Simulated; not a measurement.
# The aluminium atom (doublet): density functionals in aug-cc-pVDZ, part 2 of 2

Gaussian basis; aug-cc-pVDZ, all electrons in the functionals, frozen cores in the correlation of double hybrids and RPA. The steps go on from the part before.

### Step 11. r2SCAN0 (unrestricted)

File in.yaml:

```yaml
crystal:
  periodic: [false, false, false]
  atoms:
    - {symbol: Al, position_ang: [0.000000, 0.000000, 0.000000]}
basis:
  gaussian: {orbitals: aug-cc-pVDZ}
magnetization: {spin_polarized: true, initial_magnetization: 1}
hamiltonian: {xc: {name: r2SCAN0}}
```

Started as:

```
> dft run in.yaml --threads 1 --pin off --events-out ev --progress --plain --max-ram 2393MiB
```

Log (excerpt; [...] marks lines left out):

```text
Functional definition: r2SCAN0
  name "r2SCAN0"
  cite "Bursch, Neugebauer, Ehlert & Grimme, J. Chem. Phys. 156, 134105 (2022) doi:10.1063/5.0086040"
  cite "Furness, Kaplan, Ning, Perdew & Sun, J. Phys. Chem. Lett. 11, 8208 (2020) doi:10.1021/acs.jpclett.0c02405"
  cite "Furness, Kaplan, Ning, Perdew & Sun, J. Phys. Chem. Lett. 11, 9248 (2020) doi:10.1021/acs.jpclett.0c03077"
  parent r2scan
[...]
235 factors; their error is unknown
[...]
mean field -6594.03393111 eV, -242.3262773717 hartree, gradient 4.8e-5 eV, S^2 0.761578; 0 other end points of the search recorded, 0 dependent functions left out
reference -6594.03394975 eV, -242.3262780566 hartree; 7, 6 occupied and 20, 21 virtual orbitals, 235 factors
Total energy: -6594.03394975 eV, -242.3262780566 hartree
```

It took 0.96 s on 1 thread of Arm Neoverse V2, shared host.

From the report: ⟨S²⟩ of the determinant 0.762 (pure doublet: 0.75).

### Step 12. BHLYP (unrestricted)

Edit in.yaml of step 11 so:

```diff
@@ -7,2 +7,2 @@
 magnetization: {spin_polarized: true, initial_magnetization: 1}
-hamiltonian: {xc: {name: r2SCAN0}}
+hamiltonian: {xc: {name: BHLYP}}
```

Same command.

Log:

```text
Functional definition: BHLYP
  name "BHLYP"
  cite "Becke, J. Chem. Phys. 98, 1372 (1993) doi:10.1063/1.464304"
  cite "Becke, Phys. Rev. A 38, 3098 (1988) doi:10.1103/PhysRevA.38.3098"
  cite "Lee, Yang & Parr, Phys. Rev. B 37, 785 (1988) doi:10.1103/PhysRevB.37.785"
  parameter a = 0.5
  exchange = (1 - a)*b88_x + a*exact_x
  correlation = lyp_c
143 factors; integrals over basis functions are off by at most 2.1e-4 eV
mean field evaluation 1: about -6595.0810 eV, gradient 1.7e0 eV
mean field evaluation 2: about -6595.1444 eV, gradient 5.3e-1 eV
mean field evaluation 4: about -6595.1434 eV, gradient 5.3e-1 eV
mean field evaluation 8: about -6595.1511 eV, gradient 2.0e-3 eV
mean field -6595.15111807 eV, -242.3673332352 hartree, gradient 1.2e-5 eV, S^2 0.756577; 0 other end points of the search recorded, 0 dependent functions left out
reference -6595.15124628 eV, -242.3673379467 hartree; 7, 6 occupied and 20, 21 virtual orbitals, 143 factors
Total energy: -6595.15124628 eV, -242.3673379467 hartree
```

Run time: 0.36 s. Hardware: 1 thread of Arm Neoverse V2, shared host.

From the report: ⟨S²⟩ of the determinant 0.757 (pure doublet: 0.75).

### Step 13. CAM-B3LYP (unrestricted)

Edit in.yaml of step 12 so:

```diff
@@ -7,2 +7,2 @@
 magnetization: {spin_polarized: true, initial_magnetization: 1}
-hamiltonian: {xc: {name: BHLYP}}
+hamiltonian: {xc: {name: CAM-B3LYP}}
```

Same command.

Log (excerpt; [...] marks lines left out):

```text
Functional definition: CAM-B3LYP
  name "CAM-B3LYP"
  cite "Yanai, Tew & Handy, Chem. Phys. Lett. 393, 51 (2004) doi:10.1016/j.cplett.2004.06.011"
  cite "Iikura, Tsuneda, Yanai & Hirao, J. Chem. Phys. 115, 3540 (2001) doi:10.1063/1.1383587"
  cite "Becke, Phys. Rev. A 38, 3098 (1988) doi:10.1103/PhysRevA.38.3098"
  cite "Lee, Yang & Parr, Phys. Rev. B 37, 785 (1988) doi:10.1103/PhysRevB.37.785"
  cite "Vosko, Wilk & Nusair, Can. J. Phys. 58, 1200 (1980) doi:10.1139/p80-159"
[...]
  # Exact exchange under (alpha + beta erf(omega r))/r, Becke's under what is left of 1/r.
[...]
235 factors; their error is unknown
80 factors; integrals over basis functions are off by at most 1.6e-4 eV
[...]
mean field -6595.04872536 eV, -242.3635703724 hartree, gradient 1.2e-5 eV, S^2 0.755666; 0 other end points of the search recorded, 0 dependent functions left out
reference -6595.04881807 eV, -242.3635737793 hartree; 7, 6 occupied and 20, 21 virtual orbitals, 235 factors
Total energy: -6595.04881807 eV, -242.3635737793 hartree
```

Wall time 0.45 s (1 thread of Arm Neoverse V2, shared host).

From the report: ⟨S²⟩ of the determinant 0.756 (pure doublet: 0.75).

### Step 14. wB97X-V (unrestricted)

Edit in.yaml of step 13 so:

```diff
@@ -7,2 +7,2 @@
 magnetization: {spin_polarized: true, initial_magnetization: 1}
-hamiltonian: {xc: {name: CAM-B3LYP}}
+hamiltonian: {xc: {name: wB97X-V}}
```

The command is unchanged.

Log (excerpt; [...] marks lines left out):

```text
Functional definition: wB97X-V
  name "wB97X-V"
  cite "Mardirossian & Head-Gordon, Phys. Chem. Chem. Phys. 16, 9904 (2014) doi:10.1039/C3CP54374A"
  cite "Becke, J. Chem. Phys. 107, 8554 (1997) doi:10.1063/1.475007"
  cite "Vydrov & Van Voorhis, J. Chem. Phys. 133, 244103 (2010) doi:10.1063/1.3521275"
[...]
      + integral(e_c_pw_opposite_spin*poly(b97_u_opposite, cos0, cos1)) + vv10(b, c)
232 factors; their error is unknown
80 factors; integrals over basis functions are off by at most 7.4e-5 eV
[...]
mean field -6593.71959315 eV, -242.3147256645 hartree, gradient 1.3e-5 eV, S^2 0.755324; 0 other end points of the search recorded, 0 dependent functions left out
reference -6593.71959582 eV, -242.3147257629 hartree; 7, 6 occupied and 20, 21 virtual orbitals, 232 factors
Total energy: -6593.71959582 eV, -242.3147257629 hartree
```

It took 1.3 s on 1 thread of Arm Neoverse V2, shared host.

From the report: ⟨S²⟩ of the determinant 0.755 (pure doublet: 0.75).

### Step 15. wB97M-V (unrestricted)

Edit in.yaml of step 14 so:

```diff
@@ -7,2 +7,3 @@
 magnetization: {spin_polarized: true, initial_magnetization: 1}
-hamiltonian: {xc: {name: wB97X-V}}
+hamiltonian: {xc: {name: wB97M-V}}
+output: {orbitals: {seedname: orbitals}}
```

The command is unchanged.

Log (excerpt; [...] marks lines left out):

```text
Functional definition: wB97M-V
  name "wB97M-V"
  cite "Mardirossian & Head-Gordon, J. Chem. Phys. 144, 214110 (2016) doi:10.1063/1.4952647"
  cite "Becke, J. Chem. Phys. 107, 8554 (1997) doi:10.1063/1.475007"
  cite "Vydrov & Van Voorhis, J. Chem. Phys. 133, 244103 (2010) doi:10.1063/1.3521275"
  # Of w^i u^j: cxij and so on, Table III.
[...]
  gx(w, u) = 1 - cx + cx01*u + cx10*w
  gss(w, u) = css00 + css04*u^4 + css10*w + css20*w^2 + css43*w^4*u^3
  gos(w, u) = cos00 + cos10*w + (cos20 + cos21*u)*w^2 + (cos60 + cos61*u)*w^6
[...]
      + integral(e_c_pw_mod_opposite_spin*gos(b97_w_opposite, b97_u_opposite)) + vv10(b, c)
232 factors; their error is unknown
80 factors; integrals over basis functions are off by at most 7.4e-5 eV
[...]
mean field -6594.59958203 eV, -242.3470646596 hartree, gradient 4.8e-5 eV, S^2 0.750967; 0 other end points of the search recorded, 0 dependent functions left out
reference -6594.59962762 eV, -242.3470663347 hartree; 7, 6 occupied and 20, 21 virtual orbitals, 232 factors
Total energy: -6594.59962762 eV, -242.3470663347 hartree
```

Run time: 1.5 s. Hardware: 1 thread of Arm Neoverse V2, shared host.

From the report: ⟨S²⟩ of the determinant 0.751 (pure doublet: 0.75).

### Step 16. HSE06 (unrestricted)

Edit in.yaml of step 15 so:

```diff
@@ -7,3 +7,2 @@
 magnetization: {spin_polarized: true, initial_magnetization: 1}
-hamiltonian: {xc: {name: wB97M-V}}
-output: {orbitals: {seedname: orbitals}}
+hamiltonian: {xc: {name: HSE06}}
```

Launched as before.

Log (excerpt; [...] marks lines left out):

```text
Functional definition: HSE06
  name "HSE06"
  cite "Heyd, Scuseria & Ernzerhof, J. Chem. Phys. 118, 8207 (2003) doi:10.1063/1.1564060"
  cite "Krukau, Vydrov, Izmaylov & Scuseria, J. Chem. Phys. 125, 224106 (2006) doi:10.1063/1.2404663"
  cite "Heyd & Scuseria, J. Chem. Phys. 120, 7274 (2004) doi:10.1063/1.1668634"
  cite "Ernzerhof & Perdew, J. Chem. Phys. 109, 3313 (1998) doi:10.1063/1.476928"
  cite "Perdew, Burke & Ernzerhof, Phys. Rev. Lett. 77, 3865 (1996) doi:10.1103/PhysRevLett.77.3865"
  parent pbe
[...]
  # The whole range is PBE's own exchange, as in plane waves. The composition of these papers is wPBEh.
[...]
235 factors; their error is unknown
27 factors; integrals over basis functions are off by at most 3.2e-4 eV
[...]
mean field -6591.70507006 eV, -242.2406933067 hartree, gradient 6.0e-6 eV, S^2 0.756544; 3 other end points of the search recorded, 0 dependent functions left out
reference -6591.70512589 eV, -242.2406953582 hartree; 7, 6 occupied and 20, 21 virtual orbitals, 235 factors
Total energy: -6591.70512589 eV, -242.2406953582 hartree
```

Wall time 1.1 s (1 thread of Arm Neoverse V2, shared host).

From the report: ⟨S²⟩ of the determinant 0.757 (pure doublet: 0.75).

### Step 17. B2PLYP (unrestricted)

Edit in.yaml of step 16 so:

```diff
@@ -7,2 +7,3 @@
 magnetization: {spin_polarized: true, initial_magnetization: 1}
-hamiltonian: {xc: {name: HSE06}}
+hamiltonian: {xc: {name: B2PLYP}}
+correlation: {electrons: outside_noble_gas}
```

The command is unchanged.

Log (excerpt; [...] marks lines left out):

```text
Functional definition: B2PLYP
  name "B2PLYP"
  cite "Grimme, J. Chem. Phys. 124, 034108 (2006) doi:10.1063/1.2148954"
  cite "Becke, Phys. Rev. A 38, 3098 (1988) doi:10.1103/PhysRevA.38.3098"
  cite "Lee, Yang & Parr, Phys. Rev. B 37, 785 (1988) doi:10.1103/PhysRevB.37.785"
[...]
143 factors; integrals over basis functions are off by at most 2.1e-4 eV
[...]
mean field -6591.51821506 eV, -242.2338265120 hartree, gradient 1.6e-6 eV, S^2 0.758313; 0 other end points of the search recorded, 0 dependent functions left out
5 core orbitals not correlated: weight in the atoms' cores, before any rotation towards them, 1.000 or more for the frozen orbitals, at most 0.000 for the correlated occupied ones
reference -6591.51833560 eV, -242.2338309416 hartree; 2, 1 occupied and 20, 21 virtual orbitals, 143 factors
second order -1.13674591 eV of doubles, -0.00000000 eV of singles
Total energy: -6591.82525699 eV, -242.2451100948 hartree
```

Run time: 0.42 s. Hardware: 1 thread of Arm Neoverse V2, shared host.

From the report: ⟨S²⟩ of the determinant 0.758 (pure doublet: 0.75).

### Step 18. PBE-QIDH (unrestricted)

Edit in.yaml of step 17 so:

```diff
@@ -7,3 +7,3 @@
 magnetization: {spin_polarized: true, initial_magnetization: 1}
-hamiltonian: {xc: {name: B2PLYP}}
+hamiltonian: {xc: {name: PBE-QIDH}}
 correlation: {electrons: outside_noble_gas}
```

The command is unchanged.

Log (excerpt; [...] marks lines left out):

```text
Functional definition: PBE-QIDH
  name "PBE-QIDH"
  cite "Brémond, Sancho-García, Pérez-Jiménez & Adamo, J. Chem. Phys. 141, 031101 (2014) doi:10.1063/1.4890314"
  cite "Perdew, Burke & Ernzerhof, Phys. Rev. Lett. 77, 3865 (1996) doi:10.1103/PhysRevLett.77.3865"
[...]
143 factors; integrals over basis functions are off by at most 2.1e-4 eV
[...]
mean field -6588.98665403 eV, -242.1407933601 hartree, gradient 8.4e-6 eV, S^2 0.761751; 0 other end points of the search recorded, 0 dependent functions left out
5 core orbitals not correlated: weight in the atoms' cores, before any rotation towards them, 1.000 or more for the frozen orbitals, at most 0.000 for the correlated occupied ones
reference -6588.98666928 eV, -242.1407939204 hartree; 2, 1 occupied and 20, 21 virtual orbitals, 143 factors
second order -1.01704225 eV of doubles, -0.00000000 eV of singles
Total energy: -6589.32568336 eV, -242.1532524583 hartree
```

Run time: 0.39 s. Hardware: 1 thread of Arm Neoverse V2, shared host.

From the report: ⟨S²⟩ of the determinant 0.762 (pure doublet: 0.75).

### Step 19. RPA-PBE

File in.yaml:

```yaml
crystal:
  periodic: [false, false, false]
  atoms:
    - {symbol: Al, position_ang: [0.000000, 0.000000, 0.000000]}
basis:
  gaussian: {orbitals: aug-cc-pVDZ}
magnetization: {spin_polarized: true, initial_magnetization: 1}
hamiltonian: {xc: {name: PBE}}
correlation: {method: rpa, electrons: outside_noble_gas}
```

The command is unchanged.

Log (excerpt; [...] marks lines left out):

```text
Functional definition: PBE
  name "PBE"
  cite "Perdew, Burke & Ernzerhof, Phys. Rev. Lett. 77, 3865 (1996) doi:10.1103/PhysRevLett.77.3865"
  parent pbe
[...]
143 factors; integrals over basis functions are off by at most 2.1e-4 eV
[...]
mean field -6591.23162013 eV, -242.2232943424 hartree, gradient 2.1e-6 eV, S^2 0.754875; 5 other end points of the search recorded, 0 dependent functions left out
5 core orbitals not correlated: weight in the atoms' cores, before any rotation towards them, 1.000 or more for the frozen orbitals, at most 0.000 for the correlated occupied ones
reference -6581.62236469 eV, -241.8701607184 hartree; 2, 1 occupied and 20, 21 virtual orbitals, 143 factors
Total energy: -6584.04463420 eV, -241.9591774810 hartree
```

Run time: 0.9 s. Hardware: 1 thread of Arm Neoverse V2, shared host.

From the report: ⟨S²⟩ of the determinant 0.755 (pure doublet: 0.75).

### Step 20. Side by side

```csv
functional,energy (eV),⟨S²⟩,time
SPW92,-6566.0885,0.752,0.39 s
PBE,-6591.2317,0.755,0.54 s
BLYP,-6595.1837,0.754,0.51 s
revPBE,-6593.6092,0.756,0.63 s
r2SCAN,-6594.0725,0.761,2.1 s
B97M-V,-6593.2409,0.753,3 s
PBE0,-6591.8673,0.757,0.72 s
B3LYP,-6595.5896,0.754,0.57 s
r2SCANh,-6594.0564,0.761,1.8 s
r2SCAN0,-6594.0339,0.762,0.96 s
BHLYP,-6595.1512,0.757,0.36 s
CAM-B3LYP,-6595.0488,0.756,0.45 s
wB97X-V,-6593.7196,0.755,1.3 s
wB97M-V,-6594.5996,0.751,1.5 s
HSE06,-6591.7051,0.757,1.1 s
B2PLYP,-6591.8253,0.758,0.42 s
PBE-QIDH,-6589.3257,0.762,0.39 s
RPA-PBE,-6584.0446,0.755,0.9 s
```

Orbital levels of the runs that wrote orbitals: PBE HOMO -3.10, LUMO -2.77 eV; PBE0 HOMO -3.91, LUMO -2.02 eV; wB97M-V HOMO -5.19, LUMO -0.42 eV.

### Step 21. Results

What follows sums up all 2 parts.

| quantity | value |
| --- | --- |
| spread of total energies | 29.5 eV |
| quickest, slowest | BHLYP 0.36 s, B97M-V 3 s |

What this shows: Total energies of different functionals can't be ranked; only differences within one functional count. These atomic energies are the zero for atomisation energies at the same level.
